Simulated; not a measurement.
# Si2H3 (doublet): inputs that go wrong at twist about Si1–Si2 = 120.0°

3 inputs are run for Si2H3 (doublet) as typed; the log has to tell whether the result can be used and what must change.

The runs use an electronic-structure code, Gaussian basis; the settings change from run to run.

16 further runs of the same task are left out: 10 that didn't finish, 6 set aside as unsound or not needed.

## (1) The geometry

The geometry derives from a PBE0/def2-TZVP stationary point (not a proven minimum). One half is turned about the bond named; the halves are rigid.

5 atoms, charge 0, spin multiplicity 2.

Atoms are counted from 1 here; the program's logs count them from 0.

Bond lengths: Si1–Si2 2.282 Å, Si1–H3 1.492 Å, Si1–H4 1.491 Å, Si2–H5 1.528 Å. Angles: Si2–Si1–H3 129.4°, Si2–Si1–H4 123.7°, H3–Si1–H4 106.9°, Si1–Si2–H5 86.8°.

## (2) Attempt 1

Contents of in.yaml:

```yaml
crystal:
  periodic: [false, false, false]
  atoms:
    - {symbol: Si, position_ang: [-0.022492, 0.062439, 1.088027]}
    - {symbol: Si, position_ang: [-0.022492, -0.037976, -1.191405]}
    - {symbol: H, position_ang: [-0.022492, 1.255553, 1.984035]}
    - {symbol: H, position_ang: [-0.022492, -1.141117, 1.968017]}
    - {symbol: H, position_ang: [1.298445, -0.796079, -1.071528]}
basis:
  gaussian: {orbitals: STO-3G}
magnetization: {spin_polarized: false, initial_magnetization: 1}
hamiltonian: {pseudopotentials: {relativity: none}}
correlation: {method: fic_mrcisd_q, electrons: valence, active_space: {window: {electrons: 1, orbitals: 2}, states: [{multiplicity: 2, weights: [0.5, 0.5, 1, 1]}]}}
```

Run with:

```
> dft run in.yaml --threads 1 --pin off --events-out ev --progress --plain --max-ram 2393MiB
```

The log of the run:

```text
Functional definition: HF
  name "HF"
  cite "Fock, Z. Phys. 61, 126 (1930) doi:10.1007/BF01340294"
  parent pbe
  exchange = exact_x
  correlation = 0
354 factors; integrals over basis functions are off by at most 2.7e-8 eV
mean field evaluation 1: about -15585.6454 eV, gradient 8.5e0 eV
mean field evaluation 2: about -15585.6549 eV, gradient 8.4e0 eV
mean field evaluation 4: about -15586.2485 eV, gradient 1.5e0 eV
mean field evaluation 8: about -15586.4516 eV, gradient 9.8e-1 eV
mean field evaluation 16: about -15585.2109 eV, gradient 4.9e0 eV
mean field -15586.55802870 eV, -572.7954426061 hartree, gradient 9.7e-6 eV, S^2 0.750000; 1 other end points of the search recorded, 0 dependent functions left out
reference -15586.55802870 eV, -572.7954426061 hartree; 16, 15 occupied and 5, 6 virtual orbitals, 354 factors
Error: 4 states are sought, and the space of determinants holds 2 states of this symmetry and spin
```

Run time: 0.12 s. Hardware: 1 thread of Intel Xeon Platinum 8488C, shared host.

What is wrong: The run stopped with an error. It says: «4 states are sought, and the space of determinants holds 2 states of this symmetry and spin». Cure: ask for fewer states or enlarge the space.

## (3) Attempt 2

Contents of in.yaml:

```yaml
crystal:
  periodic: [false, false, false]
  atoms:
    - {symbol: Si, position_ang: [-0.022492, 0.062439, 1.088027]}
    - {symbol: Si, position_ang: [-0.022492, -0.037976, -1.191405]}
    - {symbol: H, position_ang: [-0.022492, 1.255553, 1.984035]}
    - {symbol: H, position_ang: [-0.022492, -1.141117, 1.968017]}
    - {symbol: H, position_ang: [1.298445, -0.796079, -1.071528]}
basis:
  gaussian: {orbitals: cc-pVDZ}
magnetization: {spin_polarized: false, initial_magnetization: 1}
correlation: {method: ccsd_t, frozen_orbitals: {Si: 20}}
```

The command is unchanged.

The log of the run:

```text
Functional definition: HF
  name "HF"
  cite "Fock, Z. Phys. 61, 126 (1930) doi:10.1007/BF01340294"
  parent pbe
  exchange = exact_x
  correlation = 0
Error: "frozen_orbitals" has no count for H
```

Run time: 0.03 s. Hardware: 1 thread of Intel Xeon Platinum 8488C, shared host.

What is wrong: The run was refused. The frozen-orbital counts are incomplete or too large. To mend it, leave frozen_orbitals out, or give each element a count that its core has.

## (4) Attempt 3

Contents of in.yaml:

```yaml
crystal:
  periodic: [false, false, false]
  atoms:
    - {symbol: Si, position_ang: [-0.022492, 0.062439, 1.088027]}
    - {symbol: Si, position_ang: [-0.022492, -0.037976, -1.191405]}
    - {symbol: H, position_ang: [-0.022492, 1.255553, 1.984035]}
    - {symbol: H, position_ang: [-0.022492, -1.141117, 1.968017]}
    - {symbol: H, position_ang: [1.298445, -0.796079, -1.071528]}
basis:
  gaussian: {orbitals: STO-3G}
magnetization: {spin_polarized: false, initial_magnetization: 1}
correlation: {method: mp2, frozen_orbitals: {Si: 9}}
output: {forces: true}
```

Same command.

The log of the run:

```text
Functional definition: HF
  name "HF"
  cite "Fock, Z. Phys. 61, 126 (1930) doi:10.1007/BF01340294"
  parent pbe
  exchange = exact_x
  correlation = 0
Error: "frozen_orbitals" has no count for H
```

Wall time 0.03 s (1 thread of Intel Xeon Platinum 8488C, shared host).

Diagnosis: The run was refused. The frozen-orbital counts are incomplete or too large. To mend it, leave frozen_orbitals out, or give each element a count that its core has.

## (5) Summary

```
attempt                    level                ended                                                                                        cause    time
      1     MRCISD+Q(1,2)/STO-3G  stopped by an error  4 states are sought, and the space of determinants holds 2 states of this symmetry and spin  0.12 s
      2  CCSD(T) on ROHF/cc-pVDZ              refused                                        the frozen-orbital counts are incomplete or too large  0.03 s
      3       MP2 on ROHF/STO-3G              refused                                        the frozen-orbital counts are incomplete or too large  0.03 s
```

1 stopped by an error, 2 refused.
